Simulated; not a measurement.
# H₃NSSi: one molecule under many settings

How do the results and run time of H₃NSSi respond when the settings are drawn wide?

Method: the settings change from run to run; program: unnamed code, Gaussian basis.

## 1. The relaxed structure

An earlier PBE0-D4 in a triple-zeta def2 set relaxation fixed the geometry.

SMILES `N[Si]S`, 6 atoms, charge 0, spin multiplicity 1.

Atoms are counted from 1 here; the program's logs count them from 0.

Bond lengths: N1–Si2 1.708 Å, N1–H4 1.009 Å, N1–H5 1.008 Å, Si2–S3 2.160 Å, S3–H6 1.342 Å. Angles: Si2–N1–H4 127.9°, Si2–N1–H5 120.0°, H4–N1–H5 112.1°, N1–Si2–S3 97.2°, Si2–S3–H6 93.7°.

## 2. B97/6-31G*

This run has multiplicity 3, atoms shaken by 0.15 Å.

File in.yaml:

```yaml
crystal:
  periodic: [false, false, false]
  atoms:
    - {symbol: N, position_ang: [-1.002981, 0.274971, -0.727859]}
    - {symbol: Si, position_ang: [0.201771, -1.017115, -0.118036]}
    - {symbol: S, position_ang: [1.207746, 0.260014, 1.251502]}
    - {symbol: H, position_ang: [-0.961306, 0.907780, -0.467970]}
    - {symbol: H, position_ang: [-1.607335, -0.083395, -1.586977]}
    - {symbol: H, position_ang: [1.879845, -0.675939, 1.967067]}
basis:
  gaussian: {orbitals: "6-31G*"}
magnetization: {spin_polarized: true, initial_magnetization: 2}
hamiltonian: {xc: {name: B97}}
output: {forces: true}
```

Launch:

```bash
> dft run in.yaml --threads 4 --pin off --events-out ev --progress --plain --max-ram 10444MiB
```

Output:

```text
Functional definition: B97
  name "B97"
  cite "Becke, J. Chem. Phys. 107, 8554 (1997) doi:10.1063/1.475007"
  parameter cx = 0.1943
  parameter cx0 = 0.8094
  parameter cx1 = 0.5073
  parameter cx2 = 0.7481
  parameter css0 = 0.1737
  parameter css1 = 2.3487
  parameter css2 = -2.4868
  parameter cos0 = 0.9454
  parameter cos1 = 0.7471
  parameter cos2 = -4.5961
  exchange = spin_sum(e_x_unif_s*poly(b97_u_x, cx0, cx1, cx2)) + cx*exact_x
  correlation = spin_sum(e_c_pw_same_spin*poly(b97_u_same, css0, css1, css2))
      + integral(e_c_pw_opposite_spin*poly(b97_u_opposite, cos0, cos1, cos2))
564 factors; integrals over basis functions are off by at most 6.1e-4 eV
mean field evaluation 1: about -20230.4789 eV, gradient 4.6e1 eV
mean field evaluation 2: about -20180.1310 eV, gradient 8.7e1 eV
mean field evaluation 4: about -20239.2924 eV, gradient 5.3e0 eV
mean field evaluation 8: about -20239.5902 eV, gradient 1.1e0 eV
mean field evaluation 16: about -20239.5983 eV, gradient 4.2e-3 eV
mean field evaluation 32: about -20239.4740 eV, gradient 1.6e0 eV
mean field -20239.59828217 eV, -743.7915179772 hartree, gradient 1.1e-5 eV, S^2 2.003497; 3 other end points of the search recorded, 0 dependent functions left out
the calculation of the forces begins
reference -20239.59830605 eV, -743.7915188547 hartree; 21, 19 occupied and 38, 40 virtual orbitals, 564 factors
Total energy: -20239.59830605 eV, -743.7915188547 hartree
Atom 0 at    -1.002981     0.274971    -0.727859 Å, force    -3.078042   -49.313814   -20.641978 eV/Å
Atom 1 at     0.201771    -1.017115    -0.118036 Å, force    -1.785696     1.757535    -0.909780 eV/Å
Atom 2 at     1.207746     0.260014     1.251502 Å, force     1.028679    -0.020563     0.652384 eV/Å
Atom 3 at    -0.961306     0.907780    -0.467970 Å, force     2.180967    45.318214    17.973919 eV/Å
Atom 4 at    -1.607335    -0.083395    -1.586977 Å, force     1.769518     2.100309     2.823524 eV/Å
Atom 5 at     1.879845    -0.675939     1.967067 Å, force    -0.115425     0.158319     0.101931 eV/Å
Dipole moment:    -0.045098    -0.245583    -0.096217 e Å
```

Wall time 2.9 s (4 threads of Arm Neoverse V2, shared host).

Largest force 53.548 eV/Å, dipole 1.29 D, ⟨S²⟩ 2.003.

## 3. r2SCAN0/STO-3G

Set apart from the defaults: charge +1, multiplicity 2, density fitting with cc-pVTZ-jkfit, a grid of angular degree 47, the search for lower states set to off.

File in.yaml:

```yaml
crystal:
  periodic: [false, false, false]
  atoms:
    - {symbol: N, position_ang: [-0.870183, 0.238854, -0.783902]}
    - {symbol: Si, position_ang: [0.167831, -0.981958, -0.192429]}
    - {symbol: S, position_ang: [1.209307, 0.229730, 1.261830]}
    - {symbol: H, position_ang: [-0.920698, 1.203517, -0.492540]}
    - {symbol: H, position_ang: [-1.533362, 0.027147, -1.512428]}
    - {symbol: H, position_ang: [1.989304, -0.781191, 1.673268]}
basis:
  gaussian: {orbitals: STO-3G, fitting: {mean_field: cc-pVTZ-jkfit}, final_grid: {core_spheres: 20, valence_spheres: 16, degree: 47}}
total_charge: 1
magnetization: {spin_polarized: true, initial_magnetization: 1}
hamiltonian: {xc: {name: r2SCAN0}}
scf: {lower_state_search: off}
```

Launched as before.

Output:

```text
Functional definition: r2SCAN0
  name "r2SCAN0"
  cite "Bursch, Neugebauer, Ehlert & Grimme, J. Chem. Phys. 156, 134105 (2022) doi:10.1063/5.0086040"
  cite "Furness, Kaplan, Ning, Perdew & Sun, J. Phys. Chem. Lett. 11, 8208 (2020) doi:10.1021/acs.jpclett.0c02405"
  cite "Furness, Kaplan, Ning, Perdew & Sun, J. Phys. Chem. Lett. 11, 9248 (2020) doi:10.1021/acs.jpclett.0c03077"
  parent r2scan
  parameter a = 0.25
  parameter k0 = 0.174
  parameter k1 = 0.065
  parameter a1 = 4.9479
  exchange = (1 - a)*r2scan_x(k0 = k0, k1 = k1, a1 = a1) + a*exact_x
  correlation = r2scan_c
these checks for a lower state are left out or cut short: stability, starts, cluster_reference, orbital_swaps, neighbouring_geometries, increment
411 factors; integrals over basis functions are off by at most 8.4e-4 eV
mean field evaluation 1: about -20008.0619 eV, gradient 2.6e1 eV
mean field evaluation 2: about -19986.0863 eV, gradient 6.0e1 eV
mean field evaluation 4: about -20012.9995 eV, gradient 3.1e0 eV
mean field evaluation 8: about -20013.0955 eV, gradient 5.1e-2 eV
mean field evaluation 16: about -20013.0956 eV, gradient 3.2e-5 eV
mean field -20013.09556631 eV, -735.4676966986 hartree, gradient 7.0e-6 eV, S^2 0.762909; 0 other end points of the search recorded, 0 dependent functions left out
reference -20013.09557067 eV, -735.4676968589 hartree; 20, 19 occupied and 6, 7 virtual orbitals, 411 factors
Total energy: -20013.09557067 eV, -735.4676968589 hartree
Checks for a lower state left out: stability, starts, cluster_reference, orbital_swaps, neighbouring_geometries, increment
```

Run time: 0.7 s. Hardware: 4 threads of Arm Neoverse V2, shared host.

⟨S²⟩ 0.763.

## 4. PBE-QIDH/x2c-TZVPPall

Options: charge +1, multiplicity 2.

in.yaml: that of step 3 with these lines changed.

```diff
@@ -10,6 +10,6 @@
 basis:
-  gaussian: {orbitals: STO-3G, fitting: {mean_field: cc-pVTZ-jkfit}, final_grid: {core_spheres: 20, valence_spheres: 16, degree: 47}}
+  gaussian: {orbitals: x2c-TZVPPall}
 total_charge: 1
 magnetization: {spin_polarized: true, initial_magnetization: 1}
-hamiltonian: {xc: {name: r2SCAN0}}
-scf: {lower_state_search: off}
+hamiltonian: {xc: {name: PBE-QIDH}}
+output: {forces: true}
```

Same command.

Output:

```text
Functional definition: PBE-QIDH
  name "PBE-QIDH"
  cite "Brémond, Sancho-García, Pérez-Jiménez & Adamo, J. Chem. Phys. 141, 031101 (2014) doi:10.1063/1.4890314"
  cite "Perdew, Burke & Ernzerhof, Phys. Rev. Lett. 77, 3865 (1996) doi:10.1103/PhysRevLett.77.3865"
  parameter a = 3^(-1/3)
  parameter c = 1/3
  exchange = (1 - a)*pbe_x + a*exact_x
  correlation = (1 - c)*pbe_c + c*(mp2_os + mp2_ss)
922 factors; integrals over basis functions are off by at most 9.5e-4 eV
mean field evaluation 1: about -20264.9267 eV, gradient 4.6e1 eV
mean field evaluation 2: about -20264.9285 eV, gradient 4.6e1 eV
mean field evaluation 4: about -20273.2715 eV, gradient 5.0e0 eV
mean field evaluation 8: about -20273.4307 eV, gradient 1.9e-1 eV
mean field evaluation 16: about -20273.4312 eV, gradient 1.3e-3 eV
mean field evaluation 32: about -20273.1937 eV, gradient 1.5e0 eV
mean field -20273.43123497 eV, -745.0348560598 hartree, gradient 5.6e-6 eV, S^2 0.769220; 3 other end points of the search recorded, 0 dependent functions left out
11 core orbitals not correlated: weight in the atoms' cores, before any rotation towards them, 1.000 or more for the frozen orbitals, at most 0.000 for the correlated occupied ones
reference -20273.43124492 eV, -745.0348564255 hartree; 9, 8 occupied and 137, 138 virtual orbitals, 922 factors
second order -14.43260642 eV of doubles, -0.00000000 eV of singles
the calculation of the forces begins
Total energy: -20278.24211373 eV, -745.2116525932 hartree
Relativity: scalar
Atom 0 at    -0.870183     0.238854    -0.783902 Å, force     0.418106    -2.220692    -0.372909 eV/Å
Atom 1 at     0.167831    -0.981958    -0.192429 Å, force    -0.552202     3.724662     0.771793 eV/Å
Atom 2 at     1.209307     0.229730     1.261830 Å, force    -0.133712    -1.689637    -0.728783 eV/Å
Atom 3 at    -0.920698     1.203517    -0.492540 Å, force     0.221369    -0.135270     0.170448 eV/Å
Atom 4 at    -1.533362     0.027147    -1.512428 Å, force    -0.079253     0.141866    -0.027809 eV/Å
Atom 5 at     1.989304    -0.781191     1.673268 Å, force     0.125692     0.179071     0.187260 eV/Å
Dipole moment:    -0.220403    -0.402536    -0.359358 e Å
```

Run time: 9 s. Hardware: 4 threads of Arm Neoverse V2, shared host; peak memory 0.82 GiB.

Largest force 3.844 eV/Å, ⟨S²⟩ 0.769.

## 5. SPW92/cc-pVTZ

Options: the search for lower states set to light.

in.yaml: that of step 4 with these lines changed.

```diff
@@ -10,6 +10,4 @@
 basis:
-  gaussian: {orbitals: x2c-TZVPPall}
-total_charge: 1
-magnetization: {spin_polarized: true, initial_magnetization: 1}
-hamiltonian: {xc: {name: PBE-QIDH}}
-output: {forces: true}
+  gaussian: {orbitals: cc-pVTZ}
+hamiltonian: {xc: {name: SPW92}}
+scf: {lower_state_search: light}
```

Same command.

Output:

```text
Functional definition: SPW92
  name "SPW92"
  cite "Dirac, Proc. Camb. Phil. Soc. 26, 376 (1930) doi:10.1017/S0305004100016108"
  cite "Slater, Phys. Rev. 81, 385 (1951) doi:10.1103/PhysRev.81.385"
  cite "Perdew & Wang, Phys. Rev. B 45, 13244 (1992) doi:10.1103/PhysRevB.45.13244"
  exchange = slater_x
  correlation = pw_c
898 factors; their error is unknown
mean field evaluation 1: about -20162.9096 eV, gradient 7.3e1 eV
mean field evaluation 2: about -20111.1641 eV, gradient 1.4e2 eV
mean field evaluation 4: about -20172.3839 eV, gradient 1.4e1 eV
mean field evaluation 8: about -20173.0078 eV, gradient 1.0e-1 eV
mean field evaluation 16: about -20172.9709 eV, gradient 2.7e-5 eV
mean field -20172.97088143 eV, -741.3430061616 hartree, gradient 2.7e-5 eV, S^2 0.000000; 0 other end points of the search recorded, 0 dependent functions left out
reference -20172.97090982 eV, -741.3430072052 hartree; 20, 20 occupied and 120, 120 virtual orbitals, 898 factors
Total energy: -20172.97090982 eV, -741.3430072052 hartree
```

Wall time 0.4 s (4 threads of Arm Neoverse V2, shared host).

## 6. B2PLYP/pcseg-2

Options: charge +1, multiplicity 2, high accuracy.

in.yaml: that of step 5 with these lines changed.

```diff
@@ -10,4 +10,7 @@
 basis:
-  gaussian: {orbitals: cc-pVTZ}
-hamiltonian: {xc: {name: SPW92}}
-scf: {lower_state_search: light}
+  gaussian: {orbitals: pcseg-2}
+total_charge: 1
+magnetization: {spin_polarized: true, initial_magnetization: 1}
+hamiltonian: {xc: {name: B2PLYP}}
+accuracy: high
+output: {forces: true}
```

Launched as before.

Output:

```text
Functional definition: B2PLYP
  name "B2PLYP"
  cite "Grimme, J. Chem. Phys. 124, 034108 (2006) doi:10.1063/1.2148954"
  cite "Becke, Phys. Rev. A 38, 3098 (1988) doi:10.1103/PhysRevA.38.3098"
  cite "Lee, Yang & Parr, Phys. Rev. B 37, 785 (1988) doi:10.1103/PhysRevB.37.785"
  parameter a = 0.53
  parameter c = 0.27
  exchange = (1 - a)*b88_x + a*exact_x
  correlation = (1 - c)*lyp_c + c*(mp2_os + mp2_ss)
2476 factors; integrals over basis functions are off by at most 1.2e-8 eV
mean field evaluation 1: about -20221.9564 eV, gradient 5.3e1 eV
mean field evaluation 2: about -20222.0372 eV, gradient 5.3e1 eV
mean field evaluation 4: about -20232.0846 eV, gradient 1.5e1 eV
mean field evaluation 8: about -20233.3511 eV, gradient 6.1e-1 eV
mean field evaluation 16: about -20233.3545 eV, gradient 2.7e-3 eV
mean field evaluation 32: about -20233.3545 eV, gradient 1.4e-6 eV
mean field evaluation 64: about -20229.1165 eV, gradient 7.1e0 eV
mean field -20233.35450694 eV, -743.5620634698 hartree, gradient 4.5e-8 eV, S^2 0.764349; 4 other end points of the search recorded, 0 dependent functions left out
11 core orbitals not correlated: weight in the atoms' cores, before any rotation towards them, 1.000 or more for the frozen orbitals, at most 0.000 for the correlated occupied ones
reference -20233.35452964 eV, -743.5620643041 hartree; 9, 8 occupied and 120, 121 virtual orbitals, 2476 factors
second order -15.25871367 eV of doubles, -0.00000000 eV of singles
the calculation of the forces begins
Total energy: -20237.47438234 eV, -743.7134660980 hartree
Atom 0 at    -0.870183     0.238854    -0.783902 Å, force     0.335922    -2.065920    -0.399254 eV/Å
Atom 1 at     0.167831    -0.981958    -0.192429 Å, force    -0.482795     3.202134     0.655610 eV/Å
Atom 2 at     1.209307     0.229730     1.261830 Å, force    -0.021386    -1.436632    -0.528815 eV/Å
Atom 3 at    -0.920698     1.203517    -0.492540 Å, force     0.168995     0.045353     0.182790 eV/Å
Atom 4 at    -1.533362     0.027147    -1.512428 Å, force    -0.195217     0.132823    -0.145338 eV/Å
Atom 5 at     1.989304    -0.781191     1.673268 Å, force     0.194480     0.122242     0.235007 eV/Å
Dipole moment:    -0.215921    -0.409590    -0.357426 e Å
```

Run time: 26 s. Hardware: 4 threads of Arm Neoverse V2, shared host; peak memory 0.98 GiB.

Largest force 3.304 eV/Å, ⟨S²⟩ 0.764.

(Part 1 of 2 ends here.)
